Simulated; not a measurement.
# Ethane (C2H6): single points with varied inputs

How do the results and run time of ethane (C2H6) respond when the settings are drawn wide?

The runs use an electronic-structure code, Gaussian basis; the settings change from run to run.

**What is known from experiment.**

Gas-phase NMR on pure $^{13}$C-enriched ethane at room temperature, extrapolated to zero density, gives absolute isotropic shieldings for $^{13}$C$_2$H$_6$ of $180.775 \pm 0.002$ ppm for carbon and $29.889 \pm 0.002$ ppm for hydrogen [1]. Both rest on adopted shieldings of liquid TMS, $186.37$ and $32.815$ ppm [1], so the absolute carbon scale is less certain than the quoted error suggests. The spin–spin couplings are $^1J(\mathrm{C,H}) = 124.98 \pm 0.03$ Hz, $^1J(\mathrm{C,C}) = 35.00 \pm 0.02$ Hz, $^2J(\mathrm{C,H}) = -4.79 \pm 0.02$ Hz and $^3J(\mathrm{H,H}) = 8.08 \pm 0.02$ Hz [1]. The last is an average over internal rotation, to be compared with a weighted mean of gauche and trans couplings. Earlier measurements quoted in the same paper differ from these couplings by up to about $0.6$ Hz [1].

The infrared bands come from ethane formed within ices, not from the gas. The CH$_3$ rock lies at $822$ cm$^{-1}$ in a UV-irradiated CH$_3$OH:CH$_4$ ice at 30 K [2]. In an ice grown from C$_2$H$_2$, CO and H on gold at 10 K, bands at $1371$ and $2882$ cm$^{-1}$ are assigned to $\nu_6$ and $\nu_5$ [3]. Ethane produced from acetic acid in xenon at 10 K absorbs at $2880$ and $2973$ cm$^{-1}$ [4]; the lower band agrees with the $\nu_5$ position to $2$ cm$^{-1}$. Against a static calculation at the equilibrium geometry, vibrational averaging lowers both shieldings, while the C–H stretching bands fall roughly $100$ cm$^{-1}$ or more below harmonic values, mostly through anharmonicity and only by about $10$ cm$^{-1}$ through the surroundings.

Sources

[1] "Gas-Phase Studies of NMR Shielding and Indirect Spin–Spin Coupling in 13C-Enriched Ethane and Ethylene" (2024, doi:10.3390/molecules29184460)
[2] "Formation rates of complex organics in UV irradiated CH3OH-rich ices I: Experiments" (2009, arXiv:0908.1169)
[3] "Formation of interstellar propanal and 1-propanol ice: a pathway involving solid-state CO hydrogenation" (2019, arXiv:1905.07801)
[4] "UV-photoprocessing of acetic acid (CH3COOH)-bearing interstellar ice analogs" (2023, arXiv:2312.01845)

The runs below aren't set against these values.

**1. The geometry**

The structure was relaxed beforehand with PBE0-D4 in a triple-zeta def2 set.

SMILES `CC`, 8 atoms, charge 0, spin multiplicity 1.

Atoms are counted from 1 here; the program's logs count them from 0.

Bond lengths: C1–C2 1.519 Å, C1–H3 1.093 Å, C1–H4 1.093 Å, C1–H5 1.093 Å, C2–H6 1.093 Å, C2–H7 1.093 Å, C2–H8 1.093 Å. Angles: C2–C1–H3 111.4°, C2–C1–H4 111.4°, C2–C1–H5 111.4°, H3–C1–H4 107.5°, H3–C1–H5 107.5°, H4–C1–H5 107.5°, C1–C2–H6 111.4°, C1–C2–H7 111.4°, C1–C2–H8 111.4°, H6–C2–H7 107.5°, H6–C2–H8 107.5°, H7–C2–H8 107.5°.

**2. CAM-B3LYP/cc-pVTZ**

Options: charge +1, multiplicity 2, restricted open-shell orbitals, D3(BJ) dispersion.

The input, in.yaml:

```yaml
crystal:
  periodic: [false, false, false]
  atoms:
    - {symbol: C, position_ang: [-0.326768, 0.132190, -0.672504]}
    - {symbol: C, position_ang: [0.326766, -0.132188, 0.672507]}
    - {symbol: H, position_ang: [0.070462, -0.529575, -1.445884]}
    - {symbol: H, position_ang: [-1.407055, -0.025697, -0.628957]}
    - {symbol: H, position_ang: [-0.158626, 1.160154, -1.002444]}
    - {symbol: H, position_ang: [-0.070402, 0.529638, 1.445868]}
    - {symbol: H, position_ang: [1.407064, 0.025616, 0.628938]}
    - {symbol: H, position_ang: [0.158549, -1.160127, 1.002486]}
basis:
  gaussian: {orbitals: cc-pVTZ}
total_charge: 1
magnetization: {spin_polarized: false, initial_magnetization: 1}
hamiltonian: {xc: {name: CAM-B3LYP}, dispersion: d3bj}
output: {forces: true}
```

Launch:

```sh
dft run in.yaml --threads 2 --pin off --events-out ev --progress --plain --max-ram 32768MiB --backend cpu
```

Log, shortened:

```text
Functional definition: CAM-B3LYP
  name "CAM-B3LYP"
  cite "Yanai, Tew & Handy, Chem. Phys. Lett. 393, 51 (2004) doi:10.1016/j.cplett.2004.06.011"
  cite "Iikura, Tsuneda, Yanai & Hirao, J. Chem. Phys. 115, 3540 (2001) doi:10.1063/1.1383587"
  cite "Becke, Phys. Rev. A 38, 3098 (1988) doi:10.1103/PhysRevA.38.3098"
  cite "Lee, Yang & Parr, Phys. Rev. B 37, 785 (1988) doi:10.1103/PhysRevB.37.785"
  cite "Vosko, Wilk & Nusair, Can. J. Phys. 58, 1200 (1980) doi:10.1139/p80-159"
[...]
  # Exact exchange under (alpha + beta erf(omega r))/r, Becke's under what is left of 1/r.
[...]
688 factors; their error is unknown
204 factors; integrals over basis functions are off by at most 8.7e-6 eV
[...]
mean field -2159.18083887 eV, -79.3484322832 hartree, gradient 9.0e-6 eV, S^2 0.750000; 4 other end points of the search recorded, 0 dependent functions left out
[...]
reference -2159.18093607 eV, -79.3484358552 hartree; 9, 8 occupied and 135, 136 virtual orbitals, 688 factors
Total energy: -2159.23926183 eV, -79.3505792874 hartree
Atom 0 at    -0.326768     0.132190    -0.672504 Å, force     0.728593    -3.247583     3.322543 eV/Å
Atom 1 at     0.326766    -0.132188     0.672507 Å, force    -0.727891     3.247356    -3.322918 eV/Å
Atom 2 at     0.070462    -0.529575    -1.445884 Å, force     1.035525     0.479841    -0.528702 eV/Å
Atom 3 at    -1.407055    -0.025697    -0.628957 Å, force    -0.601359     1.038037     0.376703 eV/Å
Atom 4 at    -0.158626     1.160154    -1.002444 Å, force    -0.131553     1.410253    -1.108357 eV/Å
Atom 5 at    -0.070402     0.529638     1.445868 Å, force    -1.035685    -0.479751     0.528874 eV/Å
Atom 6 at     1.407064     0.025616     0.628938 Å, force     0.601091    -1.037996    -0.376650 eV/Å
Atom 7 at     0.158549    -1.160127     1.002486 Å, force     0.131279    -1.410156     1.108507 eV/Å
Dipole moment:    -0.000016     0.000006     0.000006 e Å
```

It took 6.5 s on 2 threads, shared host.

Largest force 4.703 eV/Å.

**3. r2SCAN0/6-31G***

Set apart from the defaults: atoms shaken by 0.03 Å, D4 dispersion.

The input, in.yaml:

```yaml
crystal:
  periodic: [false, false, false]
  atoms:
    - {symbol: C, position_ang: [-0.325965, 0.118709, -0.655104]}
    - {symbol: C, position_ang: [0.363261, -0.081887, 0.695152]}
    - {symbol: H, position_ang: [0.076990, -0.522111, -1.446028]}
    - {symbol: H, position_ang: [-1.427410, -0.057969, -0.634479]}
    - {symbol: H, position_ang: [-0.151868, 1.149612, -1.033008]}
    - {symbol: H, position_ang: [-0.074300, 0.521370, 1.404296]}
    - {symbol: H, position_ang: [1.477329, 0.011251, 0.655481]}
    - {symbol: H, position_ang: [0.158251, -1.203548, 1.014326]}
basis:
  gaussian: {orbitals: "6-31G*"}
hamiltonian: {xc: {name: r2SCAN0}, dispersion: d4}
```

Same command.

Log, shortened:

```text
Functional definition: r2SCAN0
  name "r2SCAN0"
  cite "Bursch, Neugebauer, Ehlert & Grimme, J. Chem. Phys. 156, 134105 (2022) doi:10.1063/5.0086040"
  cite "Furness, Kaplan, Ning, Perdew & Sun, J. Phys. Chem. Lett. 11, 8208 (2020) doi:10.1021/acs.jpclett.0c02405"
  cite "Furness, Kaplan, Ning, Perdew & Sun, J. Phys. Chem. Lett. 11, 9248 (2020) doi:10.1021/acs.jpclett.0c03077"
  parent r2scan
[...]
479 factors; integrals over basis functions are off by at most 6.9e-4 eV
[...]
mean field -2170.11355616 eV, -79.7502022333 hartree, gradient 2.3e-5 eV, S^2 0.000000; 0 other end points of the search recorded, 0 dependent functions left out
reference -2170.11356056 eV, -79.7502023947 hartree; 9, 9 occupied and 33, 33 virtual orbitals, 479 factors
Total energy: -2170.13340443 eV, -79.7509316437 hartree
```

Wall time 0.55 s (2 threads, shared host).

**4. wB97M-V/ANO-RCC-VTZP**

Options: multiplicity 3, atoms shaken by 0.08 Å, finite nuclei, high accuracy.

The input, in.yaml:

```yaml
crystal:
  periodic: [false, false, false]
  atoms:
    - {symbol: C, position_ang: [-0.361913, 0.045172, -0.527888]}
    - {symbol: C, position_ang: [0.313471, -0.077855, 0.675210]}
    - {symbol: H, position_ang: [0.070130, -0.506679, -1.407368]}
    - {symbol: H, position_ang: [-1.342380, 0.030318, -0.807095]}
    - {symbol: H, position_ang: [0.047932, 1.173979, -0.972185]}
    - {symbol: H, position_ang: [-0.159619, 0.630872, 1.461082]}
    - {symbol: H, position_ang: [1.452281, -0.090485, 0.601985]}
    - {symbol: H, position_ang: [0.237795, -1.245158, 0.970459]}
basis:
  gaussian: {orbitals: ANO-RCC-VTZP, nuclear_model: gaussian}
magnetization: {spin_polarized: true, initial_magnetization: 2}
hamiltonian: {xc: {name: wB97M-V}}
accuracy: high
```

Same command.

Log, shortened:

```text
Functional definition: wB97M-V
  name "wB97M-V"
  cite "Mardirossian & Head-Gordon, J. Chem. Phys. 144, 214110 (2016) doi:10.1063/1.4952647"
  cite "Becke, J. Chem. Phys. 107, 8554 (1997) doi:10.1063/1.475007"
  cite "Vydrov & Van Voorhis, J. Chem. Phys. 133, 244103 (2010) doi:10.1063/1.3521275"
  # Of w^i u^j: cxij and so on, Table III.
[...]
  gx(w, u) = 1 - cx + cx01*u + cx10*w
  gss(w, u) = css00 + css04*u^4 + css10*w + css20*w^2 + css43*w^4*u^3
  gos(w, u) = cos00 + cos10*w + (cos20 + cos21*u)*w^2 + (cos60 + cos61*u)*w^6
[...]
      + integral(e_c_pw_mod_opposite_spin*gos(b97_w_opposite, b97_u_opposite)) + vv10(b, c)
2780 factors; integrals over basis functions are off by at most 2.7e-9 eV
452 factors; integrals over basis functions are off by at most 1.7e-9 eV
[...]
mean field -2163.56175121 eV, -79.5094278421 hartree, gradient 9.0e-8 eV, S^2 2.004326; 6 other end points of the search recorded, 0 dependent functions left out
reference -2163.56175285 eV, -79.5094279025 hartree; 10, 8 occupied and 134, 136 virtual orbitals, 2780 factors
Total energy: -2163.56175285 eV, -79.5094279025 hartree
Relativity: scalar
```

Wall time 61 s (2 threads, shared host); peak memory 1.2 GiB.

⟨S²⟩ 2.004.

**5. B2GP-PLYP/6-31G***

Options: charge +1, multiplicity 2, a grid of angular degree 23.

The input, in.yaml:

```yaml
crystal:
  periodic: [false, false, false]
  atoms:
    - {symbol: C, position_ang: [-0.326768, 0.132190, -0.672504]}
    - {symbol: C, position_ang: [0.326766, -0.132188, 0.672507]}
    - {symbol: H, position_ang: [0.070462, -0.529575, -1.445884]}
    - {symbol: H, position_ang: [-1.407055, -0.025697, -0.628957]}
    - {symbol: H, position_ang: [-0.158626, 1.160154, -1.002444]}
    - {symbol: H, position_ang: [-0.070402, 0.529638, 1.445868]}
    - {symbol: H, position_ang: [1.407064, 0.025616, 0.628938]}
    - {symbol: H, position_ang: [0.158549, -1.160127, 1.002486]}
basis:
  gaussian: {orbitals: "6-31G*", final_grid: {core_spheres: 8, valence_spheres: 7, degree: 23}}
total_charge: 1
magnetization: {spin_polarized: true, initial_magnetization: 1}
hamiltonian: {xc: {name: B2GP-PLYP}}
output: {forces: true}
```

Launched as before.

Log, shortened:

```text
Functional definition: B2GP-PLYP
  name "B2GP-PLYP"
  cite "Karton, Tarnopolsky, Lamère, Schatz & Martin, J. Phys. Chem. A 112, 12868 (2008) doi:10.1021/jp801805p"
  cite "Becke, Phys. Rev. A 38, 3098 (1988) doi:10.1103/PhysRevA.38.3098"
  cite "Lee, Yang & Parr, Phys. Rev. B 37, 785 (1988) doi:10.1103/PhysRevB.37.785"
[...]
479 factors; integrals over basis functions are off by at most 6.3e-4 eV
[...]
mean field -2152.92715958 eV, -79.1186138082 hartree, gradient 2.8e-6 eV, S^2 0.758649; 8 other end points of the search recorded, 0 dependent functions left out
2 core orbitals not correlated: weight in the atoms' cores, before any rotation towards them, 1.000 or more for the frozen orbitals, at most 0.000 for the correlated occupied ones
reference -2152.92721421 eV, -79.1186158159 hartree; 7, 6 occupied and 33, 34 virtual orbitals, 479 factors
second order -8.36634789 eV of doubles, -0.00000000 eV of singles
[...]
Total energy: -2155.93909946 eV, -79.2293005570 hartree
Atom 0 at    -0.326768     0.132190    -0.672504 Å, force     0.254090     1.223593     4.817722 eV/Å
Atom 1 at     0.326766    -0.132188     0.672507 Å, force    -0.254775    -1.224200    -4.817519 eV/Å
Atom 2 at     0.070462    -0.529575    -1.445884 Å, force     0.098923    -0.701772    -1.927527 eV/Å
Atom 3 at    -1.407055    -0.025697    -0.628957 Å, force    -0.386856    -1.329610    -0.225058 eV/Å
Atom 4 at    -0.158626     1.160154    -1.002444 Å, force     1.207577     0.185843    -0.708186 eV/Å
Atom 5 at    -0.070402     0.529638     1.445868 Å, force    -0.098669     0.701985     1.927436 eV/Å
Atom 6 at     1.407064     0.025616     0.628938 Å, force     0.387145     1.329739     0.225044 eV/Å
Atom 7 at     0.158549    -1.160127     1.002486 Å, force    -1.207435    -0.185579     0.708089 eV/Å
Dipole moment:     0.000014     0.000014    -0.000004 e Å
```

It took 3.5 s on 2 threads, shared host.

Largest force 4.977 eV/Å, ⟨S²⟩ 0.759.

(Continued in part 2 of 2.)
